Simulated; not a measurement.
**AlP (triplet): the correlation ladder at distance Al1–P2 = 1.746 Å, 6-31G**

Aim: climb from Hartree-Fock through coupled cluster and multireference methods for AlP (triplet) at one geometry and basis, and see what each rung misses.

Program: an electronic-structure code, Gaussian basis. Level of theory: 6-31G, core rule «outside noble gas», up to 10 orbitals frozen. These are calculated values, not measurements.

Plan: UHF; CCSD(T) on ROHF; CCSD(T) on UHF; BCCD(T) on ROHF; CISD; CCSDT(Q) on ROHF; CCSDT(Q) on UHF; CISDTQ; CCSDTQ on ROHF; CCSDTQ on UHF; CASSCF and MRCISD+Q, 4 electrons in 4 orbitals; CASSCF and NEVPT2, 4 electrons in 4 orbitals; CASSCF and MRCISD+Q, 8 electrons in 8 orbitals; CASSCF and NEVPT2, 8 electrons in 8 orbitals; Full CI.

19 further runs of the same task are left out: 1 for a known fault of the program, 11 that didn't finish, 7 set aside as unsound or not needed.

## (1) The geometry

The geometry derives from a PBE0/def2-TZVP stationary point (not a proven minimum). One bond is set to the value named and the two fragments are kept rigid.

2 atoms, charge 0, spin multiplicity 3.

Atoms are counted from 1 here; the program's logs count them from 0.

Bond lengths: Al1–P2 1.746 Å.

In the tables R marks a restricted open-shell determinant and U an unrestricted one; 'valence' is the active space of 8 electrons in 8 orbitals; 'pair' is the active space of 4 electrons in 4 orbitals; energies count from the table's Hartree-Fock row.

## (2) UHF

Input file in.yaml:

```yaml
crystal:
  periodic: [false, false, false]
  atoms:
    - {symbol: Al, position_ang: [0.000000, 0.000000, 0.000000]}
    - {symbol: P, position_ang: [0.000000, 0.000000, 1.746000]}
basis:
  gaussian: {orbitals: 6-31G}
magnetization: {spin_polarized: true, initial_magnetization: 2}
hamiltonian: {xc: hf}
output: {orbitals: {seedname: orbitals}}
```

The run is started by

```sh
dft run in.yaml --threads 1 --pin off --events-out ev --progress --plain --max-ram 2393MiB
```

The log of the run:

```text
Functional definition: HF
  name "HF"
  cite "Fock, Z. Phys. 61, 126 (1930) doi:10.1007/BF01340294"
  parent pbe
  exchange = exact_x
  correlation = 0
280 factors; integrals over basis functions are off by at most 1.0e-4 eV
mean field evaluation 1: about -15847.2819 eV, gradient 7.5e0 eV
mean field evaluation 2: about -15847.2895 eV, gradient 7.5e0 eV
mean field evaluation 4: about -15847.9347 eV, gradient 1.1e0 eV
mean field evaluation 8: about -15847.9952 eV, gradient 2.3e-1 eV
mean field evaluation 16: about -15848.0025 eV, gradient 3.0e-5 eV
mean field evaluation 32: about -15846.9730 eV, gradient 5.0e-1 eV
mean field evaluation 64: about -15847.9742 eV, gradient 4.8e-1 eV
mean field evaluation 96: about -15846.9654 eV, gradient 1.8e-1 eV
mean field -15848.00245822 eV, -582.4033481777 hartree, gradient 3.0e-5 eV, S^2 2.008020; 0 other end points of the search recorded, 0 dependent functions left out
reference -15848.00245822 eV, -582.4033481777 hartree; 15, 13 occupied and 11, 13 virtual orbitals, 280 factors
Total energy: -15848.00245822 eV, -582.4033481777 hartree
```

Run time: 0.33 s. Hardware: 1 thread of Arm Neoverse V1, shared host.

From the report: ⟨S²⟩ of the determinant 2.008 (pure triplet: 2.00).

## (3) CCSD(T) on ROHF

Input file in.yaml:

```yaml
crystal:
  periodic: [false, false, false]
  atoms:
    - {symbol: Al, position_ang: [0.000000, 0.000000, 0.000000]}
    - {symbol: P, position_ang: [0.000000, 0.000000, 1.746000]}
basis:
  gaussian: {orbitals: 6-31G}
magnetization: {spin_polarized: false, initial_magnetization: 2}
correlation: {method: ccsd_t, electrons: outside_noble_gas}
```

Same command.

The log of the run, shortened:

```text
Functional definition: HF
  name "HF"
  cite "Fock, Z. Phys. 61, 126 (1930) doi:10.1007/BF01340294"
  parent pbe
[...]
280 factors; integrals over basis functions are off by at most 1.0e-4 eV
[...]
mean field -15847.95115063 eV, -582.4014626585 hartree, gradient 9.2e-6 eV, S^2 2.000000; 9 other end points of the search recorded, 0 dependent functions left out
[...]
determinant -15847.95115063 eV, -582.4014626585 hartree, with singles and doubles -15850.15785393 eV, -582.4825575092 hartree
determinant -15846.92196758 eV, -582.3636408791 hartree, with singles and doubles -15849.17576960 eV, -582.4464665755 hartree
determinant -15846.53707510 eV, -582.3494963414 hartree, with singles and doubles -15848.42157615 eV, -582.4187504775 hartree
10 core orbitals not correlated: weight in the atoms' cores, before any rotation towards them, 1.000 or more for the frozen orbitals, at most 0.000 for the correlated occupied ones
reference -15847.95115063 eV, -582.4014626585 hartree; 5, 3 occupied and 11, 13 virtual orbitals, 280 factors
second order -1.73844008 eV of doubles, -0.02956821 eV of singles
cycle   1  -2.20699127 eV  change   -2.9e-4 eV  update   1.3e-3
[...]
cycle   7  -2.20743834 eV  change   -7.1e-7 eV  update   7.4e-6
perturbative correction -0.08447434 eV, -0.0031043747 hartree
Total energy: -15850.24306331 eV, -582.4856888960 hartree
```

Run time: 1.1 s. Hardware: 1 thread of Arm Neoverse V1, shared host.

From the report: correlation -2.2919 eV; T1 0.042; largest double amplitude 0.07.

## (4) CCSD(T) on UHF

in.yaml: that of step 3 with these lines changed.

```diff
@@ -7,3 +7,3 @@
   gaussian: {orbitals: 6-31G}
-magnetization: {spin_polarized: false, initial_magnetization: 2}
+magnetization: {spin_polarized: true, initial_magnetization: 2}
 correlation: {method: ccsd_t, electrons: outside_noble_gas}
```

Launched as before.

The log of the run, shortened:

```text
Functional definition: HF
  name "HF"
  cite "Fock, Z. Phys. 61, 126 (1930) doi:10.1007/BF01340294"
  parent pbe
[...]
280 factors; integrals over basis functions are off by at most 1.0e-4 eV
[...]
mean field -15848.00245822 eV, -582.4033481777 hartree, gradient 2.8e-6 eV, S^2 2.008020; 12 other end points of the search recorded, 0 dependent functions left out
determinant -15848.00245822 eV, -582.4033481777 hartree, with singles and doubles -15850.16055716 eV, -582.4826568510 hartree
determinant -15846.97268800 eV, -582.3655048202 hartree, with singles and doubles -15849.17516871 eV, -582.4464444931 hartree
determinant -15846.59496202 eV, -582.3516236463 hartree, with singles and doubles -15848.42261843 eV, -582.4187887806 hartree
determinant -15844.76799131 eV, -582.2844837111 hartree, with singles and doubles -15846.40413468 eV, -582.3446108711 hartree
10 core orbitals not correlated: weight in the atoms' cores, before any rotation towards them, 1.000 or more for the frozen orbitals, at most 0.000 for the correlated occupied ones
reference -15848.00245822 eV, -582.4033481777 hartree; 5, 3 occupied and 11, 13 virtual orbitals, 280 factors
second order -1.71702391 eV of doubles, -0.00000000 eV of singles
cycle   1  -2.15841751 eV  change   -3.2e-4 eV  update   1.3e-3
[...]
cycle   7  -2.15891119 eV  change    6.6e-7 eV  update   7.7e-6
perturbative correction -0.08119641 eV, -0.0029839131 hartree
Total energy: -15850.24256582 eV, -582.4856706137 hartree
```

It took 1.2 s on 1 thread of Arm Neoverse V1, shared host.

From the report: ⟨S²⟩ of the determinant 2.008 (pure triplet: 2.00); correlation -2.2401 eV; T1 0.035; largest double amplitude 0.07.

## (5) BCCD(T) on ROHF

Input file in.yaml:

```yaml
crystal:
  periodic: [false, false, false]
  atoms:
    - {symbol: Al, position_ang: [0.000000, 0.000000, 0.000000]}
    - {symbol: P, position_ang: [0.000000, 0.000000, 1.746000]}
basis:
  gaussian: {orbitals: 6-31G}
magnetization: {spin_polarized: false, initial_magnetization: 2}
correlation: {method: bccd_t, electrons: outside_noble_gas}
```

Same command.

The log of the run, shortened:

```text
Functional definition: HF
  name "HF"
  cite "Fock, Z. Phys. 61, 126 (1930) doi:10.1007/BF01340294"
  parent pbe
[...]
280 factors; integrals over basis functions are off by at most 1.0e-4 eV
[...]
mean field -15847.95115063 eV, -582.4014626585 hartree, gradient 9.2e-6 eV, S^2 2.000000; 9 other end points of the search recorded, 0 dependent functions left out
[...]
determinant -15847.95115063 eV, -582.4014626585 hartree, with singles and doubles -15850.15785393 eV, -582.4825575092 hartree
determinant -15846.92196758 eV, -582.3636408791 hartree, with singles and doubles -15849.17576960 eV, -582.4464665755 hartree
determinant -15846.53707510 eV, -582.3494963414 hartree, with singles and doubles -15848.42157615 eV, -582.4187504775 hartree
10 core orbitals not correlated: weight in the atoms' cores, before any rotation towards them, 1.000 or more for the frozen orbitals, at most 0.000 for the correlated occupied ones
reference -15847.95115063 eV, -582.4014626585 hartree; 5, 3 occupied and 11, 13 virtual orbitals, 280 factors
second order -1.73844008 eV of doubles, -0.02956821 eV of singles
cycle   1  -2.20072021 eV  change    6.0e-3 eV  update   2.8e-2
[...]
cycle  10  -2.19152399 eV  change   -1.4e-6 eV  update   5.9e-6
perturbative correction -0.09560850 eV, -0.0035135475 hartree
Total energy: -15850.23828312 eV, -582.4855132272 hartree
```

Run time: 1.1 s. Hardware: 1 thread of Arm Neoverse V1, shared host.

From the report: correlation -2.2871 eV; largest double amplitude 0.07.

## (6) CISD

in.yaml: that of step 5 with these lines changed.

```diff
@@ -8,2 +8,2 @@
 magnetization: {spin_polarized: false, initial_magnetization: 2}
-correlation: {method: bccd_t, electrons: outside_noble_gas}
+correlation: {active_space: {ras: {orbitals: [3, 2, 11], electrons: 8, max_holes: 2, max_particles: 2}, fixed_orbitals: true}}
```

Launched as before.

The log of the run:

```text
Functional definition: HF
  name "HF"
  cite "Fock, Z. Phys. 61, 126 (1930) doi:10.1007/BF01340294"
  parent pbe
  exchange = exact_x
  correlation = 0
280 factors; integrals over basis functions are off by at most 1.0e-4 eV
mean field evaluation 1: about -15847.2991 eV, gradient 8.7e0 eV
mean field evaluation 2: about -15847.3060 eV, gradient 8.7e0 eV
mean field evaluation 4: about -15847.8670 eV, gradient 1.7e0 eV
mean field evaluation 8: about -15847.9505 eV, gradient 1.5e-1 eV
mean field evaluation 16: about -15847.9512 eV, gradient 1.3e-4 eV
mean field evaluation 32: about -15846.6228 eV, gradient 6.2e-1 eV
mean field -15847.95115063 eV, -582.4014626585 hartree, gradient 9.2e-6 eV, S^2 2.000000; 9 other end points of the search recorded, 0 dependent functions left out
reference -15847.95115063 eV, -582.4014626585 hartree; 15, 13 occupied and 11, 13 virtual orbitals, 280 factors
state -15850.09308671 eV, -582.4801773578 hartree
Total energy: -15850.09308671 eV, -582.4801773578 hartree
```

Wall time 0.84 s (1 thread of Arm Neoverse V1, shared host).

From the report: 2,762 determinants.

## (7) CCSDT(Q) on ROHF

in.yaml: that of step 6 with these lines changed.

```diff
@@ -8,2 +8,2 @@
 magnetization: {spin_polarized: false, initial_magnetization: 2}
-correlation: {active_space: {ras: {orbitals: [3, 2, 11], electrons: 8, max_holes: 2, max_particles: 2}, fixed_orbitals: true}}
+correlation: {method: ccsdt_q, electrons: outside_noble_gas}
```

Same command.

The log of the run, shortened:

```text
Functional definition: HF
  name "HF"
  cite "Fock, Z. Phys. 61, 126 (1930) doi:10.1007/BF01340294"
  parent pbe
[...]
496 factors; integrals over basis functions are off by at most 6.0e-8 eV
[...]
mean field -15847.95125987 eV, -582.4014666729 hartree, gradient 9.3e-6 eV, S^2 2.000000; 9 other end points of the search recorded, 0 dependent functions left out
[...]
determinant -15847.95125987 eV, -582.4014666729 hartree, with singles and doubles -15850.15795835 eV, -582.4825613463 hartree
determinant -15846.92209286 eV, -582.3636454830 hartree, with singles and doubles -15849.17588875 eV, -582.4464709542 hartree
determinant -15846.53717979 eV, -582.3495001886 hartree, with singles and doubles -15848.42168457 eV, -582.4187544618 hartree
10 core orbitals not correlated: weight in the atoms' cores, before any rotation towards them, 1.000 or more for the frozen orbitals, at most 0.000 for the correlated occupied ones
reference -15847.95125987 eV, -582.4014666729 hartree; 5, 3 occupied and 11, 13 virtual orbitals, 496 factors
second order -1.73845217 eV of doubles, -0.02956817 eV of singles
cycle   1  -1.98706059 eV  change   -2.2e-1 eV  update   9.4e-2
[...]
cycle  17  -2.31369872 eV  change    3.0e-7 eV  update   9.0e-7
perturbative correction -0.00028993 eV, -0.0000106546 hartree
Total energy: -15850.26524852 eV, -582.4865041873 hartree
```

It took 3.6 s on 1 thread of Arm Neoverse V1, shared host.

From the report: correlation -2.3140 eV; T1 0.040; largest double amplitude 0.08.

## (8) CCSDT(Q) on UHF

in.yaml: that of step 7 with these lines changed.

```diff
@@ -7,3 +7,3 @@
   gaussian: {orbitals: 6-31G}
-magnetization: {spin_polarized: false, initial_magnetization: 2}
+magnetization: {spin_polarized: true, initial_magnetization: 2}
 correlation: {method: ccsdt_q, electrons: outside_noble_gas}
```

Launched as before.

The log of the run, shortened:

```text
Functional definition: HF
  name "HF"
  cite "Fock, Z. Phys. 61, 126 (1930) doi:10.1007/BF01340294"
  parent pbe
[...]
496 factors; integrals over basis functions are off by at most 6.0e-8 eV
[...]
mean field -15848.00256773 eV, -582.4033522022 hartree, gradient 2.9e-6 eV, S^2 2.008020; 12 other end points of the search recorded, 0 dependent functions left out
determinant -15848.00256773 eV, -582.4033522022 hartree, with singles and doubles -15850.16066208 eV, -582.4826607067 hartree
determinant -15846.97281619 eV, -582.3655095310 hartree, with singles and doubles -15849.17528774 eV, -582.4464488676 hartree
determinant -15846.59506695 eV, -582.3516275023 hartree, with singles and doubles -15848.42272693 eV, -582.4187927679 hartree
determinant -15844.76813017 eV, -582.2844888140 hartree, with singles and doubles -15846.40434827 eV, -582.3446187202 hartree
10 core orbitals not correlated: weight in the atoms' cores, before any rotation towards them, 1.000 or more for the frozen orbitals, at most 0.000 for the correlated occupied ones
reference -15848.00256773 eV, -582.4033522022 hartree; 5, 3 occupied and 11, 13 virtual orbitals, 496 factors
second order -1.71703598 eV of doubles, -0.00000000 eV of singles
cycle   1  -1.94736205 eV  change   -2.3e-1 eV  update   9.1e-2
[...]
cycle  17  -2.26251621 eV  change    3.7e-7 eV  update   6.4e-7
perturbative correction -0.00246523 eV, -0.0000905954 hartree
Total energy: -15850.26754917 eV, -582.4865887347 hartree
```

Run time: 3.5 s. Hardware: 1 thread of Arm Neoverse V1, shared host.

From the report: ⟨S²⟩ of the determinant 2.008 (pure triplet: 2.00); correlation -2.2650 eV; T1 0.032; largest double amplitude 0.08.

## (9) CISDTQ

Input file in.yaml:

```yaml
crystal:
  periodic: [false, false, false]
  atoms:
    - {symbol: Al, position_ang: [0.000000, 0.000000, 0.000000]}
    - {symbol: P, position_ang: [0.000000, 0.000000, 1.746000]}
basis:
  gaussian: {orbitals: 6-31G}
magnetization: {spin_polarized: false, initial_magnetization: 2}
correlation: {active_space: {ras: {orbitals: [3, 2, 11], electrons: 8, max_holes: 4, max_particles: 4}, fixed_orbitals: true}}
```

The command is unchanged.

The log of the run:

```text
Functional definition: HF
  name "HF"
  cite "Fock, Z. Phys. 61, 126 (1930) doi:10.1007/BF01340294"
  parent pbe
  exchange = exact_x
  correlation = 0
280 factors; integrals over basis functions are off by at most 1.0e-4 eV
mean field evaluation 1: about -15847.2991 eV, gradient 8.7e0 eV
mean field evaluation 2: about -15847.3060 eV, gradient 8.7e0 eV
mean field evaluation 4: about -15847.8670 eV, gradient 1.7e0 eV
mean field evaluation 8: about -15847.9505 eV, gradient 1.5e-1 eV
mean field evaluation 16: about -15847.9512 eV, gradient 1.3e-4 eV
mean field evaluation 32: about -15846.6228 eV, gradient 6.2e-1 eV
mean field -15847.95115063 eV, -582.4014626585 hartree, gradient 9.2e-6 eV, S^2 2.000000; 9 other end points of the search recorded, 0 dependent functions left out
reference -15847.95115063 eV, -582.4014626585 hartree; 15, 13 occupied and 11, 13 virtual orbitals, 280 factors
state -15850.26281465 eV, -582.4864147445 hartree
Total energy: -15850.26281465 eV, -582.4864147445 hartree
```

Run time: 2.3 s. Hardware: 1 thread of Arm Neoverse V1, shared host.

From the report: 142,600 determinants.

## (10) CCSDTQ on ROHF

in.yaml: that of step 9 with these lines changed.

```diff
@@ -8,2 +8,2 @@
 magnetization: {spin_polarized: false, initial_magnetization: 2}
-correlation: {active_space: {ras: {orbitals: [3, 2, 11], electrons: 8, max_holes: 4, max_particles: 4}, fixed_orbitals: true}}
+correlation: {method: ccsdtq, electrons: outside_noble_gas}
```

The command is unchanged.

The log of the run, shortened:

```text
Functional definition: HF
  name "HF"
  cite "Fock, Z. Phys. 61, 126 (1930) doi:10.1007/BF01340294"
  parent pbe
[...]
496 factors; integrals over basis functions are off by at most 6.0e-8 eV
[...]
mean field -15847.95125987 eV, -582.4014666729 hartree, gradient 9.3e-6 eV, S^2 2.000000; 9 other end points of the search recorded, 0 dependent functions left out
[...]
determinant -15847.95125987 eV, -582.4014666729 hartree, with singles and doubles -15850.15795835 eV, -582.4825613463 hartree
determinant -15846.92209286 eV, -582.3636454830 hartree, with singles and doubles -15849.17588875 eV, -582.4464709542 hartree
determinant -15846.53717979 eV, -582.3495001886 hartree, with singles and doubles -15848.42168457 eV, -582.4187544618 hartree
10 core orbitals not correlated: weight in the atoms' cores, before any rotation towards them, 1.000 or more for the frozen orbitals, at most 0.000 for the correlated occupied ones
reference -15847.95125987 eV, -582.4014666729 hartree; 5, 3 occupied and 11, 13 virtual orbitals, 496 factors
second order -1.73845217 eV of doubles, -0.02956817 eV of singles
cycle   1  -1.98706059 eV  change   -2.2e-1 eV  update   9.4e-2
[...]
cycle  18  -2.31538665 eV  change    2.3e-7 eV  update   7.7e-7
Total energy: -15850.26664651 eV, -582.4865555627 hartree
```

Wall time 19 s (1 thread of Arm Neoverse V1, shared host).

From the report: correlation -2.3154 eV; T1 0.040; largest double amplitude 0.08.

## (11) CCSDTQ on UHF

in.yaml: that of step 10 with these lines changed.

```diff
@@ -7,3 +7,3 @@
   gaussian: {orbitals: 6-31G}
-magnetization: {spin_polarized: false, initial_magnetization: 2}
+magnetization: {spin_polarized: true, initial_magnetization: 2}
 correlation: {method: ccsdtq, electrons: outside_noble_gas}
```

The command is unchanged.

The log of the run, shortened:

```text
Functional definition: HF
  name "HF"
  cite "Fock, Z. Phys. 61, 126 (1930) doi:10.1007/BF01340294"
  parent pbe
[...]
496 factors; integrals over basis functions are off by at most 6.0e-8 eV
[...]
mean field -15848.00256773 eV, -582.4033522022 hartree, gradient 2.9e-6 eV, S^2 2.008020; 12 other end points of the search recorded, 0 dependent functions left out
determinant -15848.00256773 eV, -582.4033522022 hartree, with singles and doubles -15850.16066208 eV, -582.4826607067 hartree
determinant -15846.97281619 eV, -582.3655095310 hartree, with singles and doubles -15849.17528774 eV, -582.4464488676 hartree
determinant -15846.59506695 eV, -582.3516275023 hartree, with singles and doubles -15848.42272693 eV, -582.4187927679 hartree
determinant -15844.76813017 eV, -582.2844888140 hartree, with singles and doubles -15846.40434827 eV, -582.3446187202 hartree
10 core orbitals not correlated: weight in the atoms' cores, before any rotation towards them, 1.000 or more for the frozen orbitals, at most 0.000 for the correlated occupied ones
reference -15848.00256773 eV, -582.4033522022 hartree; 5, 3 occupied and 11, 13 virtual orbitals, 496 factors
second order -1.71703598 eV of doubles, -0.00000000 eV of singles
cycle   1  -1.94736205 eV  change   -2.3e-1 eV  update   9.1e-2
[...]
cycle  18  -2.26425094 eV  change    2.0e-7 eV  update   6.2e-7
Total energy: -15850.26681867 eV, -582.4865618893 hartree
```

It took 19 s on 1 thread of Arm Neoverse V1, shared host.

From the report: ⟨S²⟩ of the determinant 2.008 (pure triplet: 2.00); correlation -2.2643 eV; T1 0.032; largest double amplitude 0.08.

## (12) CASSCF and MRCISD+Q, 4 electrons in 4 orbitals

Input file in.yaml:

```yaml
crystal:
  periodic: [false, false, false]
  atoms:
    - {symbol: Al, position_ang: [0.000000, 0.000000, 0.000000]}
    - {symbol: P, position_ang: [0.000000, 0.000000, 1.746000]}
basis:
  gaussian: {orbitals: 6-31G}
magnetization: {spin_polarized: false, initial_magnetization: 2}
correlation: {method: fic_mrcisd_q, electrons: outside_noble_gas, active_space: {window: {electrons: 4, orbitals: 4}}}
```

The command is unchanged.

The log of the run, shortened:

```text
Functional definition: HF
  name "HF"
  cite "Fock, Z. Phys. 61, 126 (1930) doi:10.1007/BF01340294"
  parent pbe
[...]
280 factors; integrals over basis functions are off by at most 1.0e-4 eV
[...]
mean field -15847.95115063 eV, -582.4014626585 hartree, gradient 9.2e-6 eV, S^2 2.000000; 9 other end points of the search recorded, 0 dependent functions left out
reference -15847.95115063 eV, -582.4014626585 hartree; 15, 13 occupied and 11, 13 virtual orbitals, 280 factors
state -15848.27005775 eV, -582.4131822790 hartree
contracted CI cycle   1: correlation 0.00000000 eV, 0.0000000000 hartree, residual 7.70e0 eV
contracted CI cycle   2: correlation -1.65527296 eV, -0.0608301595 hartree, residual 1.74e0 eV
contracted CI cycle   3: correlation -1.78591444 eV, -0.0656311452 hartree, residual 7.28e-1 eV
contracted CI cycle   4: correlation -1.81077458 eV, -0.0665447384 hartree, residual 3.48e-1 eV
contracted CI cycle   5: correlation -1.81728888 eV, -0.0667841344 hartree, residual 1.69e-1 eV
contracted CI cycle   6: correlation -1.81858438 eV, -0.0668317433 hartree, residual 6.85e-2 eV
contracted CI cycle   7: correlation -1.81878730 eV, -0.0668392006 hartree, residual 2.67e-2 eV
contracted CI cycle   8: correlation -1.81881426 eV, -0.0668401912 hartree, residual 9.27e-3 eV
contracted CI cycle   9: correlation -1.81881750 eV, -0.0668403103 hartree, residual 3.08e-3 eV
contracted CI cycle  10: correlation -1.81881786 eV, -0.0668403236 hartree, residual 1.06e-3 eV
state -15848.27005775 eV, -582.4131822790 hartree; corrected -15850.25234445 eV, -582.4860299716 hartree
Total energy: -15850.25234445 eV, -582.4860299716 hartree
```

Run time: 1 s. Hardware: 1 thread of Arm Neoverse V1, shared host.

From the report: 36 determinants; active occupations 1.95, 1.00, 1.00, 0.04.

(Part 1 of 2 ends here.)
